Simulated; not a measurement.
We consider spinel ZnGa2O4, described by BLYP (plane waves, PAW).

Numerical settings: plane-wave cutoff 520 eV, 8×8×8 k mesh, Fermi–Dirac smearing 0.01 eV, scalar-relativistic PAW data made under PBE.

A third-order Birch–Murnaghan fit to the energies gives V0 = 11.089 Å³/atom, B0 = 156 GPa, B′ = 4.6.

```
V (Å³/atom)  P (GPa)
-----------  -------
10.645           ___
10.867           ___
11.089          0.01
11.311           ___
11.532           ___
```

Question: Estimate the withheld pressures from this fit; the answers are the runs' own values.

Answer: 
- 10.645, P (GPa): 7.01
- 10.867, P (GPa): 3.31
- 11.311, P (GPa): -2.95
- 11.532, P (GPa): -5.59

The formula P = (3/2) B0 (x^(7/3) − x^(5/3)) [1 + (3/4)(B′ − 4)(x^(2/3) − 1)] with x = V0/V meets the computed pressures within 0.02 GPa when these rounded values are put in.

Shape and atoms are relaxed at each volume.

Measured, for comparison: equilibrium volume per atom 10.34 Å³/atom (temperature not stated, no zero-point or thermal correction; as tabulated in Errandonea et al. (2009), arXiv:1005.0264). Computed (rounded) less measured: equilibrium volume per atom +7.3 %.

Note: the bulk modulus comes from volumes at which shape and atoms were relaxed.

Computed values are for the static lattice.
